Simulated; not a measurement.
**PH (quintet): correlated methods under varied settings**

Aim: run PH (quintet) at one geometry under a spread of methods and options, and see what each costs and gives.

Program: an electronic-structure code, Gaussian basis. Level of theory: the settings change from run to run. These are calculated values, not measurements.

12 further runs of the same task are left out: 6 that didn't finish, 6 set aside as unsound or not needed.

## Step 1: The system

The geometry is a PBE0/def2-TZVPD stationary point (not a proven minimum) of the parent state, kept for this charge and spin.

2 atoms, charge 0, spin multiplicity 5.

Atoms are counted from 1 here; the program's logs count them from 0.

Bond lengths: P1–H2 1.559 Å.

## Step 2: CASCI(6,7)/6-31G*

Contents of in.yaml:

```yaml
crystal:
  periodic: [false, false, false]
  atoms:
    - {symbol: P, position_ang: [0.000000, 0.000000, 0.000000]}
    - {symbol: H, position_ang: [0.000000, 0.000000, 1.558600]}
basis:
  gaussian: {orbitals: "6-31G*"}
magnetization: {spin_polarized: false, initial_magnetization: 4}
correlation: {active_space: {window: {electrons: 6, orbitals: 7}, fixed_orbitals: true}}
accuracy: high
```

Command:

```console
> dft run in.yaml --threads 1 --pin off --events-out ev --progress --plain --max-ram 2393MiB
```

Standard output:

```text
Functional definition: HF
  name "HF"
  cite "Fock, Z. Phys. 61, 126 (1930) doi:10.1007/BF01340294"
  parent pbe
  exchange = exact_x
  correlation = 0
318 factors; integrals over basis functions are off by at most 3.4e-9 eV
mean field evaluation 1: about -9279.9728 eV, gradient 7.8e0 eV
mean field evaluation 2: about -9279.9805 eV, gradient 7.8e0 eV
mean field evaluation 4: about -9280.6623 eV, gradient 5.6e-1 eV
mean field evaluation 8: about -9280.6657 eV, gradient 7.3e-4 eV
mean field -9280.66572316 eV, -341.0581746648 hartree, gradient 2.5e-8 eV, S^2 6.000000; 0 other end points of the search recorded, 0 dependent functions left out
reference -9280.66572316 eV, -341.0581746648 hartree; 10, 6 occupied and 11, 15 virtual orbitals, 318 factors
state -9280.83230023 eV, -341.0642962595 hartree
Total energy: -9280.83230023 eV, -341.0642962595 hartree
```

It took 0.15 s on 1 thread of Arm Neoverse V1, shared host.

From the report: 60 determinants; active occupations 1.99, 1.00, 1.00, 1.00, 1.00, 0.00, 0.00.

## Step 3: BCCD on ROHF/def2-SVPD

Contents of in.yaml:

```yaml
crystal:
  periodic: [false, false, false]
  atoms:
    - {symbol: P, position_ang: [0.000000, 0.000000, 0.000000]}
    - {symbol: H, position_ang: [0.000000, 0.000000, 1.558600]}
basis:
  gaussian: {orbitals: def2-SVPD}
magnetization: {spin_polarized: false, initial_magnetization: 4}
correlation: {method: bccd, electrons: valence}
scf: {lower_state_search: full}
```

Launched as before.

Standard output:

```text
Functional definition: HF
  name "HF"
  cite "Fock, Z. Phys. 61, 126 (1930) doi:10.1007/BF01340294"
  parent pbe
  exchange = exact_x
  correlation = 0
296 factors; integrals over basis functions are off by at most 1.3e-3 eV
mean field evaluation 1: about -9277.1771 eV, gradient 8.9e0 eV
mean field evaluation 2: about -9277.1777 eV, gradient 8.9e0 eV
mean field evaluation 4: about -9278.3903 eV, gradient 1.2e0 eV
mean field evaluation 8: about -9278.4226 eV, gradient 7.4e-4 eV
mean field evaluation 16: about -9278.4192 eV, gradient 4.9e-1 eV
mean field evaluation 32: about -9278.4225 eV, gradient 4.1e-2 eV
mean field evaluation 64: about -9278.4203 eV, gradient 3.5e-1 eV
mean field evaluation 96: about -9275.3513 eV, gradient 7.4e-1 eV
mean field -9278.42260740 eV, -340.9757416813 hartree, gradient 1.0e-6 eV, S^2 6.000000; 6 other end points of the search recorded, 0 dependent functions left out
determinant -9278.42260740 eV, -340.9757416813 hartree, with singles and doubles -9280.97549762 eV, -341.0695586665 hartree
determinant -9275.31969738 eV, -340.8617118412 hartree, with singles and doubles -9277.85050228 eV, -340.9547172057 hartree
5 core orbitals not correlated: weight in the atoms' cores, before any rotation towards them, 1.000 or more for the frozen orbitals, at most 0.000 for the correlated occupied ones
reference -9278.42260740 eV, -340.9757416813 hartree; 5, 1 occupied and 22, 26 virtual orbitals, 296 factors
second order -1.98204802 eV of doubles, -0.04509653 eV of singles
cycle   1  -2.55292366 eV  change   -3.3e-5 eV  update   3.4e-3
cycle   2  -2.55158508 eV  change    1.3e-3 eV  update   1.1e-3
cycle   3  -2.55125615 eV  change    3.3e-4 eV  update   6.4e-4
cycle   4  -2.55154641 eV  change   -2.9e-4 eV  update   2.8e-4
cycle   5  -2.55159669 eV  change   -5.0e-5 eV  update   6.3e-5
cycle   6  -2.55159525 eV  change    1.4e-6 eV  update   1.7e-5
cycle   7  -2.55159618 eV  change   -9.3e-7 eV  update   6.9e-6
Total energy: -9280.97420358 eV, -341.0695111114 hartree
```

Run time: 0.63 s. Hardware: 1 thread of Arm Neoverse V1, shared host.

From the report: correlation -2.5516 eV; largest double amplitude 0.05.

## Step 4: CISDT/def2-mTZVP

Contents of in.yaml:

```yaml
crystal:
  periodic: [false, false, false]
  atoms:
    - {symbol: P, position_ang: [0.000000, 0.000000, 0.000000]}
    - {symbol: H, position_ang: [0.000000, 0.000000, 1.558600]}
basis:
  gaussian: {orbitals: def2-mTZVP}
magnetization: {spin_polarized: false, initial_magnetization: 4}
correlation: {active_space: {ras: {orbitals: [1, 4, 15], electrons: 6, max_holes: 3, max_particles: 3}, fixed_orbitals: true}}
```

Launched as before.

Standard output:

```text
Functional definition: HF
  name "HF"
  cite "Fock, Z. Phys. 61, 126 (1930) doi:10.1007/BF01340294"
  parent pbe
  exchange = exact_x
  correlation = 0
210 factors; integrals over basis functions are off by at most 7.8e-4 eV
mean field evaluation 1: about -9280.3992 eV, gradient 8.4e0 eV
mean field evaluation 2: about -9280.4012 eV, gradient 8.4e0 eV
mean field evaluation 4: about -9281.3613 eV, gradient 8.1e-1 eV
mean field evaluation 8: about -9281.3711 eV, gradient 1.2e-3 eV
mean field -9281.37108499 eV, -341.0840962341 hartree, gradient 4.2e-6 eV, S^2 6.000000; 0 other end points of the search recorded, 0 dependent functions left out
reference -9281.37108499 eV, -341.0840962341 hartree; 10, 6 occupied and 15, 19 virtual orbitals, 210 factors
state -9283.54800085 eV, -341.1640964163 hartree
Total energy: -9283.54800085 eV, -341.1640964163 hartree
```

It took 1.1 s on 1 thread of Arm Neoverse V1, shared host.

From the report: 11,595 determinants.

## Step 5: HF/cc-pVTZ

Contents of in.yaml:

```yaml
crystal:
  periodic: [false, false, false]
  atoms:
    - {symbol: P, position_ang: [0.000000, 0.000000, 0.000000]}
    - {symbol: H, position_ang: [0.000000, 0.000000, 1.558600]}
basis:
  gaussian: {orbitals: cc-pVTZ}
magnetization: {spin_polarized: false, initial_magnetization: 4}
hamiltonian: {xc: hf, pseudopotentials: {relativity: scalar}}
output: {orbitals: {seedname: orbitals}}
```

The command is unchanged.

Standard output:

```text
Functional definition: HF
  name "HF"
  cite "Fock, Z. Phys. 61, 126 (1930) doi:10.1007/BF01340294"
  parent pbe
  exchange = exact_x
  correlation = 0
418 factors; their error is unknown
mean field evaluation 1: about -9300.1476 eV, gradient 8.5e0 eV
mean field evaluation 2: about -9301.0616 eV, gradient 3.7e0 eV
mean field evaluation 4: about -9301.1421 eV, gradient 3.3e-1 eV
mean field evaluation 8: about -9301.5119 eV, gradient 6.7e-1 eV
mean field evaluation 16: about -9301.5122 eV, gradient 2.4e-5 eV
mean field -9301.51223709 eV, -341.8242699216 hartree, gradient 2.4e-5 eV, S^2 6.000000; 0 other end points of the search recorded, 0 dependent functions left out
reference -9301.51223709 eV, -341.8242699216 hartree; 10, 6 occupied and 38, 42 virtual orbitals, 418 factors
Total energy: -9301.51223709 eV, -341.8242699216 hartree
Relativity: scalar
```

It took 0.15 s on 1 thread of Arm Neoverse V1, shared host.

## Step 6: MP2 on UHF/6-31++G**

Contents of in.yaml:

```yaml
crystal:
  periodic: [false, false, false]
  atoms:
    - {symbol: P, position_ang: [0.000000, 0.000000, 0.000000]}
    - {symbol: H, position_ang: [0.000000, 0.000000, 1.558600]}
basis:
  gaussian: {orbitals: "6-31++G**", point_charges: [{charge: -0.50, position_ang: [3.890, -0.751, -0.708]}]}
magnetization: {spin_polarized: true, initial_magnetization: 4}
correlation: {method: mp2, electrons: all}
accuracy: high
scf: {lower_state_search: full}
```

Same command.

Standard output:

```text
Functional definition: HF
  name "HF"
  cite "Fock, Z. Phys. 61, 126 (1930) doi:10.1007/BF01340294"
  parent pbe
  exchange = exact_x
  correlation = 0
443 factors; integrals over basis functions are off by at most 4.1e-9 eV
mean field evaluation 1: about -9280.6064 eV, gradient 5.4e0 eV
mean field evaluation 2: about -9280.6135 eV, gradient 5.4e0 eV
mean field evaluation 4: about -9281.0014 eV, gradient 7.6e-1 eV
mean field evaluation 8: about -9281.0225 eV, gradient 3.6e-2 eV
mean field evaluation 16: about -8899.6765 eV, gradient 9.6e1 eV
mean field evaluation 32: about -9280.0328 eV, gradient 8.2e0 eV
mean field evaluation 64: about -9281.0202 eV, gradient 2.5e-1 eV
mean field -9281.02258538 eV, -341.0712891095 hartree, gradient 1.8e-8 eV, S^2 6.004151; 4 other end points of the search recorded, 0 dependent functions left out
reference -9281.02258538 eV, -341.0712891095 hartree; 10, 6 occupied and 19, 23 virtual orbitals, 443 factors
second order -1.98209654 eV of doubles, -0.00000000 eV of singles
Total energy: -9283.00468192 eV, -341.1441298140 hartree
```

Wall time 0.3 s (1 thread of Arm Neoverse V1, shared host).

From the report: ⟨S²⟩ of the determinant 6.004 (pure quintet: 6.00).

## Step 7: HF/def2-SVP

Contents of in.yaml:

```yaml
crystal:
  periodic: [false, false, false]
  atoms:
    - {symbol: P, position_ang: [0.000000, 0.000000, 0.000000]}
    - {symbol: H, position_ang: [0.000000, 0.000000, 1.558600]}
basis:
  gaussian: {orbitals: def2-SVP, fitting: {mean_field: def2-universal-jkfit}}
magnetization: {spin_polarized: true, initial_magnetization: 4}
hamiltonian: {xc: hf}
accuracy: high
output: {orbitals: {seedname: orbitals}}
```

Same command.

Standard output:

```text
Functional definition: HF
  name "HF"
  cite "Fock, Z. Phys. 61, 126 (1930) doi:10.1007/BF01340294"
  parent pbe
  exchange = exact_x
  correlation = 0
146 factors; integrals over basis functions are off by at most 5.1e-1 eV
mean field evaluation 1: about -9277.9715 eV, gradient 5.2e0 eV
mean field evaluation 2: about -9278.2530 eV, gradient 1.9e0 eV
mean field evaluation 4: about -9278.3123 eV, gradient 2.3e-1 eV
mean field evaluation 8: about -9278.3141 eV, gradient 9.1e-9 eV
mean field -9278.31409233 eV, -340.9717538260 hartree, gradient 9.1e-9 eV, S^2 6.003229; 0 other end points of the search recorded, 0 dependent functions left out
reference -9278.31409233 eV, -340.9717538260 hartree; 10, 6 occupied and 13, 17 virtual orbitals, 146 factors
Total energy: -9278.31409233 eV, -340.9717538260 hartree
```

It took 0.09 s on 1 thread of Arm Neoverse V1, shared host.

From the report: ⟨S²⟩ of the determinant 6.003 (pure quintet: 6.00).

## Step 8: BCCD(T)/6-31++G**

Contents of in.yaml:

```yaml
crystal:
  periodic: [false, false, false]
  atoms:
    - {symbol: P, position_ang: [0.000000, 0.000000, 0.000000]}
    - {symbol: H, position_ang: [0.000000, 0.000000, 1.558600]}
basis:
  gaussian: {orbitals: "6-31++G**", point_charges: [{charge: -0.50, position_ang: [4.689, -0.823, 0.037]}]}
magnetization: {spin_polarized: true, initial_magnetization: 4}
hamiltonian: {xc: {name: PBE}}
correlation: {method: bccd_t, electrons: all, diis_vectors: 12}
scf: {lower_state_search: off}
```

The command is unchanged.

Standard output:

```text
Functional definition: PBE
  name "PBE"
  cite "Perdew, Burke & Ernzerhof, Phys. Rev. Lett. 77, 3865 (1996) doi:10.1103/PhysRevLett.77.3865"
  parent pbe
  parameter kappa = 0.804
  parameter beta = 0.06672455060314922
  exchange = pbe_x(kappa = kappa, mu = beta*pi^2/3)
  correlation = pbe_c(beta = beta)
these checks for a lower state are left out or cut short: stability, starts, cluster_reference, orbital_swaps, neighbouring_geometries, increment
253 factors; integrals over basis functions are off by at most 1.2e-3 eV
mean field evaluation 1: about -9291.8525 eV, gradient 5.4e0 eV
mean field evaluation 2: about -9291.8511 eV, gradient 5.4e0 eV
mean field evaluation 4: about -9292.1360 eV, gradient 5.6e-1 eV
mean field evaluation 8: about -9292.1385 eV, gradient 6.2e-3 eV
mean field -9292.13845415 eV, -341.4797897523 hartree, gradient 6.3e-6 eV, S^2 6.001190; 0 other end points of the search recorded, 0 dependent functions left out
reference -9280.77799356 eV, -341.0623005260 hartree; 10, 6 occupied and 19, 23 virtual orbitals, 253 factors
second order -2.11091960 eV of doubles, -0.15201837 eV of singles
cycle   1  -2.55786362 eV  change   -3.0e-1 eV  update   3.9e-2
cycle   2  -2.64775542 eV  change   -9.0e-2 eV  update   1.3e-2
cycle   3  -2.65011811 eV  change   -2.4e-3 eV  update   4.3e-3
cycle   4  -2.65137777 eV  change   -1.3e-3 eV  update   1.7e-3
cycle   5  -2.65107964 eV  change    3.0e-4 eV  update   6.3e-4
cycle   6  -2.65129455 eV  change   -2.1e-4 eV  update   2.2e-4
cycle   7  -2.65129973 eV  change   -5.2e-6 eV  update   5.7e-5
cycle   8  -2.65129744 eV  change    2.3e-6 eV  update   1.7e-5
perturbative correction -0.04562584 eV, -0.0016767186 hartree
Total energy: -9283.47491684 eV, -341.1614106286 hartree
Checks for a lower state left out: stability, starts, cluster_reference, orbital_swaps, neighbouring_geometries, increment
```

It took 0.81 s on 1 thread of Arm Neoverse V1, shared host.

From the report: ⟨S²⟩ of the determinant 6.001 (pure quintet: 6.00); correlation -2.6969 eV; largest double amplitude 0.04.

## Step 9: CCSDT(Q) on ROHF/6-31G*

Contents of in.yaml:

```yaml
crystal:
  periodic: [false, false, false]
  atoms:
    - {symbol: P, position_ang: [0.000000, 0.000000, 0.000000]}
    - {symbol: H, position_ang: [0.000000, 0.000000, 1.558600]}
basis:
  gaussian: {orbitals: "6-31G*"}
magnetization: {spin_polarized: false, initial_magnetization: 4}
correlation: {method: ccsdt_q, electrons: outside_noble_gas}
scf: {omitted_lower_state_checks: [cluster_reference]}
output: {forces: true}
```

The command is unchanged.

Standard output:

```text
Functional definition: HF
  name "HF"
  cite "Fock, Z. Phys. 61, 126 (1930) doi:10.1007/BF01340294"
  parent pbe
  exchange = exact_x
  correlation = 0
these checks for a lower state are left out or cut short: cluster_reference
317 factors; integrals over basis functions are off by at most 4.5e-8 eV
mean field evaluation 1: about -9279.9732 eV, gradient 7.8e0 eV
mean field evaluation 2: about -9279.9807 eV, gradient 7.8e0 eV
mean field evaluation 4: about -9280.6618 eV, gradient 5.5e-1 eV
mean field evaluation 8: about -9280.6657 eV, gradient 5.0e-4 eV
mean field -9280.66572314 eV, -341.0581746643 hartree, gradient 2.2e-6 eV, S^2 6.000000; 0 other end points of the search recorded, 0 dependent functions left out
5 core orbitals not correlated: weight in the atoms' cores, before any rotation towards them, 1.000 or more for the frozen orbitals, at most 0.000 for the correlated occupied ones
reference -9280.66572314 eV, -341.0581746643 hartree; 5, 1 occupied and 11, 15 virtual orbitals, 317 factors
second order -1.53986866 eV of doubles, -0.04068531 eV of singles
cycle   1  -1.91147314 eV  change   -3.3e-1 eV  update   4.4e-2
cycle   2  -2.05321738 eV  change   -1.4e-1 eV  update   1.8e-2
cycle   3  -2.06946206 eV  change   -1.6e-2 eV  update   6.8e-3
cycle   4  -2.06698208 eV  change    2.5e-3 eV  update   1.7e-3
cycle   5  -2.06580582 eV  change    1.2e-3 eV  update   4.5e-4
cycle   6  -2.06594321 eV  change   -1.4e-4 eV  update   1.2e-4
cycle   7  -2.06601234 eV  change   -6.9e-5 eV  update   3.8e-5
cycle   8  -2.06598149 eV  change    3.1e-5 eV  update   1.1e-5
cycle   9  -2.06598807 eV  change   -6.6e-6 eV  update   3.2e-6
cycle  10  -2.06598820 eV  change   -1.3e-7 eV  update   8.3e-7
cycle  11  -2.06598862 eV  change   -4.2e-7 eV  update   2.3e-7
perturbative correction -0.00114975 eV, -0.0000422527 hartree
the calculation of the forces begins
Total energy: -9282.73286152 eV, -341.1341405985 hartree
Atom 0 at     0.000000     0.000000     0.000000 Å, force    -0.000000     0.000000    -6.678774 eV/Å
Atom 1 at     0.000000     0.000000     1.558600 Å, force     0.000000    -0.000000     6.678774 eV/Å
Dipole moment:    -0.000000    -0.000000    -0.031748 e Å
Checks for a lower state left out: cluster_reference
```

It took 3.7 s on 1 thread of Arm Neoverse V1, shared host.

From the report: correlation -2.0671 eV; T1 0.017; largest double amplitude 0.05.

## Step 10: BCCD on UHF/def2-TZVP

Contents of in.yaml:

```yaml
crystal:
  periodic: [false, false, false]
  atoms:
    - {symbol: P, position_ang: [0.000000, 0.000000, 0.000000]}
    - {symbol: H, position_ang: [0.000000, 0.000000, 1.558600]}
basis:
  gaussian: {orbitals: def2-TZVP}
magnetization: {spin_polarized: true, initial_magnetization: 4}
correlation: {method: bccd, electrons: all}
output: {forces: true}
```

The command is unchanged.

Standard output:

```text
Functional definition: HF
  name "HF"
  cite "Fock, Z. Phys. 61, 126 (1930) doi:10.1007/BF01340294"
  parent pbe
  exchange = exact_x
  correlation = 0
262 factors; integrals over basis functions are off by at most 8.2e-4 eV
mean field evaluation 1: about -9281.1641 eV, gradient 5.7e0 eV
mean field evaluation 2: about -9281.1884 eV, gradient 5.7e0 eV
mean field evaluation 4: about -9281.5897 eV, gradient 9.4e-1 eV
mean field evaluation 8: about -9281.6142 eV, gradient 4.2e-3 eV
mean field evaluation 16: about -9281.5656 eV, gradient 9.3e-1 eV
mean field -9281.61416695 eV, -341.0930293314 hartree, gradient 7.4e-6 eV, S^2 6.005536; 0 other end points of the search recorded, 0 dependent functions left out
reference -9281.61416695 eV, -341.0930293314 hartree; 10, 6 occupied and 33, 37 virtual orbitals, 262 factors
second order -5.02006970 eV of doubles, -0.00000000 eV of singles
cycle   1  -5.41240359 eV  change   -3.9e-1 eV  update   5.1e-2
cycle   2  -5.56382557 eV  change   -1.5e-1 eV  update   2.4e-2
cycle   3  -5.56925759 eV  change   -5.4e-3 eV  update   1.2e-2
cycle   4  -5.56684906 eV  change    2.4e-3 eV  update   4.5e-3
cycle   5  -5.56557546 eV  change    1.3e-3 eV  update   1.5e-3
cycle   6  -5.56527437 eV  change    3.0e-4 eV  update   3.9e-4
cycle   7  -5.56552826 eV  change   -2.5e-4 eV  update   1.3e-4
cycle   8  -5.56543820 eV  change    9.0e-5 eV  update   4.3e-5
cycle   9  -5.56545139 eV  change   -1.3e-5 eV  update   1.2e-5
cycle  10  -5.56545398 eV  change   -2.6e-6 eV  update   3.8e-6
cycle  11  -5.56545296 eV  change    1.0e-6 eV  update   1.3e-6
the calculation of the forces begins
Total energy: -9287.17961991 eV, -341.2975559552 hartree
Atom 0 at     0.000000     0.000000     0.000000 Å, force    -0.000000     0.000000    -5.606041 eV/Å
Atom 1 at     0.000000     0.000000     1.558600 Å, force    -0.000000    -0.000000     5.606041 eV/Å
Dipole moment:     0.000000    -0.000000    -0.056797 e Å
```

Run time: 3.7 s. Hardware: 1 thread of Arm Neoverse V1, shared host.

From the report: ⟨S²⟩ of the determinant 6.006 (pure quintet: 6.00); correlation -5.5655 eV; largest double amplitude 0.06.

## Step 11: All runs side by side

```csv
level,correlated,functions,energy (eV),time
"CASCI(6,7)/6-31G*",,21,-9280.8323,0.15 s
BCCD on ROHF/def2-SVPD,valence,32,-9280.9742,0.63 s
CISDT/def2-mTZVP,valence,25,-9283.5480,1.1 s
HF/cc-pVTZ (relativity set),,48,-9301.5122,0.15 s
MP2 on UHF/6-31++G** (beside a point charge),all,29,-9283.0047,0.3 s
HF/def2-SVP,,23,-9278.3141,0.09 s
"BCCD(T)/6-31++G** (beside a point charge, on PBE orbitals)",all,29,-9283.4749,0.81 s
CCSDT(Q) on ROHF/6-31G*,outside noble gas,21,-9282.7329,3.7 s
BCCD on UHF/def2-TZVP,all,43,-9287.1796,3.7 s
```

## Step 12: Summary of results

| quantity | value |
| --- | --- |
| runs | 9 |
| quickest | HF/def2-SVP, 0.09 s |
| slowest | BCCD on UHF/def2-TZVP, 3.7 s |

In words: Total energies in different bases, with other cores or another treatment of relativity can't be set against each other. BCCD on UHF/def2-TZVP took 41 times as long as HF/def2-SVP; the jobs differ in more than the method.
